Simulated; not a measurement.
# CH₃Al (quintet): one geometry, many settings, part 2 of 2

Gaussian basis; the settings change from run to run. The steps go on from the part before.

## 7. CASSCF(6,5)/6-31G*

Contents of in.yaml:

```yaml
crystal:
  periodic: [false, false, false]
  atoms:
    - {symbol: Al, position_ang: [0.000864, 0.000000, 0.741532]}
    - {symbol: C, position_ang: [0.005120, 0.000000, -1.259674]}
    - {symbol: H, position_ang: [-1.050665, -0.000005, -1.547975]}
    - {symbol: H, position_ang: [0.483252, 0.899581, -1.645861]}
    - {symbol: H, position_ang: [0.483261, -0.899577, -1.645861]}
basis:
  gaussian: {orbitals: "6-31G*"}
magnetization: {spin_polarized: false, initial_magnetization: 4}
correlation: {active_space: {window: {electrons: 6, orbitals: 5}, states: [{multiplicity: 5, weights: [1, 0.5, 1]}]}}
output: {forces: true}
```

Started as:

```
$ dft run in.yaml --threads 1 --pin off --events-out ev --progress --plain --max-ram 2393MiB
```

The program printed:

```text
Functional definition: HF
  name "HF"
  cite "Fock, Z. Phys. 61, 126 (1930) doi:10.1007/BF01340294"
  parent pbe
  exchange = exact_x
  correlation = 0
740 factors; integrals over basis functions are off by at most 2.0e-7 eV
mean field evaluation 1: about -7652.6598 eV, gradient 1.3e1 eV
mean field evaluation 2: about -7652.6878 eV, gradient 1.3e1 eV
mean field evaluation 4: about -7654.1296 eV, gradient 1.2e0 eV
mean field evaluation 8: about -7654.1404 eV, gradient 3.2e-4 eV
mean field -7654.14036579 eV, -281.2844702802 hartree, gradient 3.0e-6 eV, S^2 6.000000; 0 other end points of the search recorded, 0 dependent functions left out
reference -7654.14036579 eV, -281.2844702802 hartree; 13, 9 occupied and 27, 31 virtual orbitals, 740 factors
state -7653.66865983 eV, -281.2671354057 hartree
state -7649.76711912 eV, -281.1237564292 hartree
state -7642.19744959 eV, -280.8455762048 hartree
the calculation of the forces begins
Total energy: -7648.29986759 eV, -281.0698359300 hartree
Atom 0 at     0.000864     0.000000     0.741532 Å, force     0.033335     0.000000     4.565048 eV/Å
Atom 1 at     0.005120     0.000000    -1.259674 Å, force     4.096563     0.000019    -3.929977 eV/Å
Atom 2 at    -1.050665    -0.000005    -1.547975 Å, force    -2.353091    -0.000011    -1.143714 eV/Å
Atom 3 at     0.483252     0.899581    -1.645861 Å, force    -0.888408     0.955246     0.254322 eV/Å
Atom 4 at     0.483261    -0.899577    -1.645861 Å, force    -0.888399    -0.955255     0.254322 eV/Å
Dipole moment:    -0.066284    -0.000000    -1.650660 e Å
```

Wall time 1.4 s (1 thread of Arm Neoverse V1, shared host).

From the report: 5 determinants; active occupations (of the averaged states) 1.40, 1.40, 1.20, 1.00, 1.00.

## 8. NEVPT2(4,6)/cc-pVDZ

in.yaml, as its differences from that of step 7:

```diff
@@ -9,5 +9,4 @@
 basis:
-  gaussian: {orbitals: "6-31G*"}
+  gaussian: {orbitals: cc-pVDZ}
 magnetization: {spin_polarized: false, initial_magnetization: 4}
-correlation: {active_space: {window: {electrons: 6, orbitals: 5}, states: [{multiplicity: 5, weights: [1, 0.5, 1]}]}}
-output: {forces: true}
+correlation: {method: sc_nevpt2, electrons: outside_noble_gas, active_space: {window: {electrons: 4, orbitals: 6}}}
```

Same command.

The program printed:

```text
Functional definition: HF
  name "HF"
  cite "Fock, Z. Phys. 61, 126 (1930) doi:10.1007/BF01340294"
  parent pbe
  exchange = exact_x
  correlation = 0
442 factors; integrals over basis functions are off by at most 1.0e-3 eV
mean field evaluation 1: about -7653.1103 eV, gradient 1.3e1 eV
mean field evaluation 2: about -7653.1522 eV, gradient 1.3e1 eV
mean field evaluation 4: about -7654.5587 eV, gradient 9.0e-1 eV
mean field evaluation 8: about -7654.5822 eV, gradient 8.9e-2 eV
mean field evaluation 16: about -7654.5824 eV, gradient 1.8e-6 eV
mean field -7654.58241278 eV, -281.3007152075 hartree, gradient 1.8e-6 eV, S^2 6.000000; 0 other end points of the search recorded, 0 dependent functions left out
reference -7654.58241278 eV, -281.3007152075 hartree; 13, 9 occupied and 34, 38 virtual orbitals, 442 factors
state -7654.70376984 eV, -281.3051749972 hartree
state -7654.70376984 eV, -281.3051749972 hartree; corrected -7658.54922786 eV, -281.4464929729 hartree
Total energy: -7658.54922786 eV, -281.4464929729 hartree
```

It took 1.2 s on 1 thread of Arm Neoverse V1, shared host.

From the report: 8 determinants; active occupations 1.00, 1.00, 0.99, 0.99, 0.01, 0.01.

## 9. BCCD on ROHF/def2-SVP

in.yaml, as its differences from that of step 8:

```diff
@@ -9,4 +9,5 @@
 basis:
-  gaussian: {orbitals: cc-pVDZ}
+  gaussian: {orbitals: def2-SVP}
 magnetization: {spin_polarized: false, initial_magnetization: 4}
-correlation: {method: sc_nevpt2, electrons: outside_noble_gas, active_space: {window: {electrons: 4, orbitals: 6}}}
+correlation: {method: bccd, electrons: outside_noble_gas}
+output: {forces: true}
```

The command is unchanged.

The program printed:

```text
Functional definition: HF
  name "HF"
  cite "Fock, Z. Phys. 61, 126 (1930) doi:10.1007/BF01340294"
  parent pbe
  exchange = exact_x
  correlation = 0
462 factors; integrals over basis functions are off by at most 1.3e-3 eV
mean field evaluation 1: about -7650.3201 eV, gradient 1.3e1 eV
mean field evaluation 2: about -7650.3221 eV, gradient 1.3e1 eV
mean field evaluation 4: about -7651.5954 eV, gradient 7.8e-1 eV
mean field evaluation 8: about -7651.6025 eV, gradient 3.0e-4 eV
mean field evaluation 16: about -7651.5990 eV, gradient 8.3e-2 eV
mean field evaluation 32: about -7648.5799 eV, gradient 2.4e-2 eV
mean field evaluation 64: about -7648.5713 eV, gradient 4.1e-2 eV
mean field -7651.60247915 eV, -281.1912046665 hartree, gradient 2.7e-6 eV, S^2 6.000000; 2 other end points of the search recorded, 0 dependent functions left out
determinant -7651.60247915 eV, -281.1912046665 hartree, with singles and doubles -7656.23288402 eV, -281.3613689065 hartree
determinant -7648.61766622 eV, -281.0815148142 hartree, with singles and doubles -7653.32804688 eV, -281.2546181108 hartree
determinant -7648.57992275 eV, -281.0801277673 hartree, with singles and doubles -7653.29263656 eV, -281.2533168056 hartree
6 core orbitals not correlated: weight in the atoms' cores, before any rotation towards them, 1.000 or more for the frozen orbitals, at most 0.000 for the correlated occupied ones
reference -7651.60247915 eV, -281.1912046665 hartree; 7, 3 occupied and 34, 38 virtual orbitals, 462 factors
second order -3.89034830 eV of doubles, -0.04690787 eV of singles
cycle   1  -4.62914161 eV  change    1.3e-3 eV  update   2.4e-3
cycle   2  -4.62833200 eV  change    8.1e-4 eV  update   7.0e-4
cycle   3  -4.62824163 eV  change    9.0e-5 eV  update   3.6e-4
cycle   4  -4.62824625 eV  change   -4.6e-6 eV  update   1.1e-4
cycle   5  -4.62825576 eV  change   -9.5e-6 eV  update   3.9e-5
cycle   6  -4.62825516 eV  change    6.0e-7 eV  update   2.1e-5
cycle   7  -4.62825633 eV  change   -1.2e-6 eV  update   1.2e-5
cycle   8  -4.62825438 eV  change    1.9e-6 eV  update   4.7e-6
cycle   9  -4.62825423 eV  change    1.5e-7 eV  update   1.7e-6
cycle  10  -4.62825464 eV  change   -4.1e-7 eV  update   5.6e-7
the calculation of the forces begins
Total energy: -7656.23073380 eV, -281.3612898874 hartree
Atom 0 at     0.000864     0.000000     0.741532 Å, force    -0.018407     0.000000     3.526978 eV/Å
Atom 1 at     0.005120     0.000000    -1.259674 Å, force    -0.416484    -0.000002    -5.575579 eV/Å
Atom 2 at    -1.050665    -0.000005    -1.547975 Å, force    -0.500570    -0.000002     0.794229 eV/Å
Atom 3 at     0.483252     0.899581    -1.645861 Å, force     0.467728     0.500463     0.627186 eV/Å
Atom 4 at     0.483261    -0.899577    -1.645861 Å, force     0.467733    -0.500458     0.627186 eV/Å
Dipole moment:    -0.017208    -0.000000    -0.905066 e Å
```

Run time: 4.5 s. Hardware: 1 thread of Arm Neoverse V1, shared host.

From the report: correlation -4.6283 eV; largest double amplitude 0.04.

## 10. CCSD/cc-pVDZ

in.yaml, as its differences from that of step 9:

```diff
@@ -9,5 +9,6 @@
 basis:
-  gaussian: {orbitals: def2-SVP}
-magnetization: {spin_polarized: false, initial_magnetization: 4}
-correlation: {method: bccd, electrons: outside_noble_gas}
+  gaussian: {orbitals: cc-pVDZ}
+magnetization: {spin_polarized: true, initial_magnetization: 4}
+hamiltonian: {xc: {name: B3LYP}}
+correlation: {method: ccsd, electrons: valence}
 output: {forces: true}
```

The command is unchanged.

The program printed:

```text
Functional definition: B3LYP
  name "B3LYP"
  cite "Stephens, Devlin, Chabalowski & Frisch, J. Phys. Chem. 98, 11623 (1994) doi:10.1021/j100096a001"
  cite "Becke, Phys. Rev. A 38, 3098 (1988) doi:10.1103/PhysRevA.38.3098"
  cite "Lee, Yang & Parr, Phys. Rev. B 37, 785 (1988) doi:10.1103/PhysRevB.37.785"
  cite "Vosko, Wilk & Nusair, Can. J. Phys. 58, 1200 (1980) doi:10.1139/p80-159"
  parameter a0 = 0.2
  parameter ax = 0.72
  parameter ac = 0.81
  exchange = (1 - a0 - ax)*slater_x + ax*b88_x + a0*exact_x
  correlation = (1 - ac)*vwn_rpa_c + ac*lyp_c
442 factors; integrals over basis functions are off by at most 1.0e-3 eV
mean field evaluation 1: about -7672.9877 eV, gradient 1.9e1 eV
mean field evaluation 2: about -7673.0841 eV, gradient 1.9e1 eV
mean field evaluation 4: about -7674.9262 eV, gradient 7.6e-1 eV
mean field evaluation 8: about -7674.9328 eV, gradient 8.8e-3 eV
mean field evaluation 16: about -7674.9328 eV, gradient 1.1e-5 eV
mean field -7674.93283231 eV, -282.0485793311 hartree, gradient 3.2e-6 eV, S^2 6.002021; 0 other end points of the search recorded, 0 dependent functions left out
6 core orbitals not correlated: weight in the atoms' cores, before any rotation towards them, 1.000 or more for the frozen orbitals, at most 0.000 for the correlated occupied ones
reference -7654.41620170 eV, -281.2946070630 hartree; 7, 3 occupied and 34, 38 virtual orbitals, 442 factors
second order -4.02532163 eV of doubles, -0.12991729 eV of singles
cycle   1  -4.64025305 eV  change   -4.9e-1 eV  update   4.7e-2
cycle   2  -4.80210910 eV  change   -1.6e-1 eV  update   1.6e-2
cycle   3  -4.81143995 eV  change   -9.3e-3 eV  update   4.0e-3
cycle   4  -4.81228636 eV  change   -8.5e-4 eV  update   1.7e-3
cycle   5  -4.81268507 eV  change   -4.0e-4 eV  update   6.7e-4
cycle   6  -4.81277178 eV  change   -8.7e-5 eV  update   2.1e-4
cycle   7  -4.81274837 eV  change    2.3e-5 eV  update   9.5e-5
cycle   8  -4.81274249 eV  change    5.9e-6 eV  update   5.8e-5
cycle   9  -4.81275019 eV  change   -7.7e-6 eV  update   3.0e-5
cycle  10  -4.81275080 eV  change   -6.1e-7 eV  update   1.1e-5
cycle  11  -4.81274935 eV  change    1.5e-6 eV  update   4.1e-6
cycle  12  -4.81274904 eV  change    3.1e-7 eV  update   1.7e-6
cycle  13  -4.81274895 eV  change    9.3e-8 eV  update   5.6e-7
the calculation of the forces begins
Total energy: -7659.22895065 eV, -281.4714723245 hartree
Atom 0 at     0.000864     0.000000     0.741532 Å, force    -0.018762     0.000000     3.801481 eV/Å
Atom 1 at     0.005120     0.000000    -1.259674 Å, force    -0.391231    -0.000002    -5.719599 eV/Å
Atom 2 at    -1.050665    -0.000005    -1.547975 Å, force    -0.658585    -0.000003     0.757074 eV/Å
Atom 3 at     0.483252     0.899581    -1.645861 Å, force     0.534287     0.629182     0.580522 eV/Å
Atom 4 at     0.483261    -0.899577    -1.645861 Å, force     0.534293    -0.629177     0.580522 eV/Å
Dipole moment:    -0.017978    -0.000000    -0.892391 e Å
```

Run time: 5.5 s. Hardware: 1 thread of Arm Neoverse V1, shared host.

From the report: ⟨S²⟩ of the determinant 6.002 (pure quintet: 6.00); correlation -4.8127 eV; T1 0.014; largest double amplitude 0.05. The orbitals are Kohn-Sham ones, so correlation energy and T1 don't compare with those on Hartree-Fock orbitals.

## 11. All runs side by side

Where basis and cores are those of an earlier UCCSDT(Q)/cc-pVDZ run (-7659.4126 eV), and the records show the same count of frozen orbitals and kind of state, the miss against it is given; a blank cell means that this couldn't be shown.

```
                                      level         correlated  functions  energy (eV)  from UCCSDT(Q) (meV)    time
                     CCSD(T) on UHF/cc-pVDZ  outside noble gas         47   -7659.3931                  19.5   2.3 s
                        CCSD on ROHF/STO-3G  outside noble gas         17   -7559.1484                        0.24 s
                          BCCD on UHF/6-31G  outside noble gas         28   -7656.3445                         1.2 s
                      BCCD(T) on UHF/STO-3G  outside noble gas         17   -7559.1552                        0.39 s
HF (UHF)/def2-mTZVP (beside a point charge)                            50   -7654.7982                        0.39 s
CASSCF(6,5)/6-31G* (mean of several states)                            40   -7648.2999                         1.4 s
                        NEVPT2(4,6)/cc-pVDZ  outside noble gas         47   -7658.5492                 863.3   1.2 s
                      BCCD on ROHF/def2-SVP  outside noble gas         47   -7656.2307                         4.5 s
           CCSD/cc-pVDZ (on B3LYP orbitals)            valence         47   -7659.2290                 183.6   5.5 s
```

## 12. Summary of results

This closing draws on all 2 parts.

| quantity | value |
| --- | --- |
| runs | 9 |
| quickest | CCSD on ROHF/STO-3G, 0.24 s |
| slowest | CCSD/cc-pVDZ (on B3LYP orbitals), 5.5 s |

In words: Total energies in different bases, with other cores or another treatment of relativity can't be set against each other. CCSD/cc-pVDZ (on B3LYP orbitals) took 23 times as long as CCSD on ROHF/STO-3G; the jobs differ in more than the method. Among the correlated runs with a miss given, it spans +19 to +863 meV. Cores frozen from Kohn-Sham orbitals shift the total energy.
